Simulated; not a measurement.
# ScB₂: computed property card

ScB$_{2}$:
```xyz
3
Lattice="3.1259 0.0000 0.0000 -1.5630 2.7071 0.0000 0.0000 0.0000 3.4841" Properties=species:S:1:pos:R:3 pbc="T T T"
Sc     0.0000     0.0000     0.0000
B      1.5630     0.9024     1.7420
B      0.0000     1.8048     1.7420
```

Space group P6/mmm (No. 191); conventional cell a = b = 3.126 Å, c = 3.484 Å, α = β = 90.00°, γ = 120.00°.

Method: plane-wave PAW PBEsol. Structure relaxed to zero pressure with the same functional. Other levels are named where they apply.

### Cell and energy

```json
{
  "volume_per_atom": "9.83 Å³",
  "density": "3.75 g/cm³",
  "Formation energy from the elements (no fitted shifts)": "-86 kJ/mol-atom"
}
```

### Electronic structure

```json
{
 "electronic_character": "metallic (no gap)",
 "Density of states at the Fermi level": "0.32 states/eV per atom (mean over ±0.08 eV)"
}
```

### Mechanics

```json
{
 "Bulk modulus (Birch–Murnaghan fit)": "199 GPa",
 "Pressure derivative B′": "3.8",
 "Elastic constants (relaxed ions, GPa)": "C11 = 516, C12 = 50.2, C13 = 73.5, C33 = 386, C44 = 195",
 "mechanical_stability": "stable (all eigenvalues of C positive)",
 "hill_bulk_and_shear_moduli": "200 and 205 GPa",
 "Young's modulus": "458 GPa",
 "Poisson's ratio": "0.12",
 "debye_temperature_from_the_elastic_constants": "1120 K"
}
```

### Phonons

```json
{
  "highest_zone_centre_frequency": "775 cm⁻¹",
  "zone_centre_stability": "no imaginary mode at Γ",
  "dynamical_stability_on_the_path": "stable (no imaginary branch)",
  "zero_point_energy": "91.4 meV/atom",
  "Vibrational entropy at 300 K": "11.1 J/(K·mol of atoms)"
}
```

Measured values beside these (the calculation is for a static lattice, so differences also hold thermal and zero-point effects unless the basis says static lattice):

```tsv
quantity	measured	PBEsol	basis and source
ΔH_f (eV/atom)	-1.06	-0.89	room temperature; 298 K; as given in Amanda Wang, Ryan Kingsbury, Matthew McDermott et al., Scientific Reports (2021), doi:10.1038/s41598-021-94550-5
```

The first step of the workflow began from a Materials Project structure, measured or hypothetical; the Crystallography Open Database files this formula in space group No. 191, but the cells were not matched. Whether it is the stable phase at ambient conditions was not checked. Symmetry was held in the PBEsol relaxation. No spin polarisation was allowed. As this level gives no gap, shear constants depend on the k-mesh and smearing (Fermi–Dirac, 0.1 eV here). As this level gives no gap, phonon frequencies hold no LO–TO term and depend on the k-mesh and smearing (Fermi–Dirac, 0.1 eV here). The references are the lowest solids computed at this level, not always the standard phases.

Potentials: the later of the program's two PAW sets.
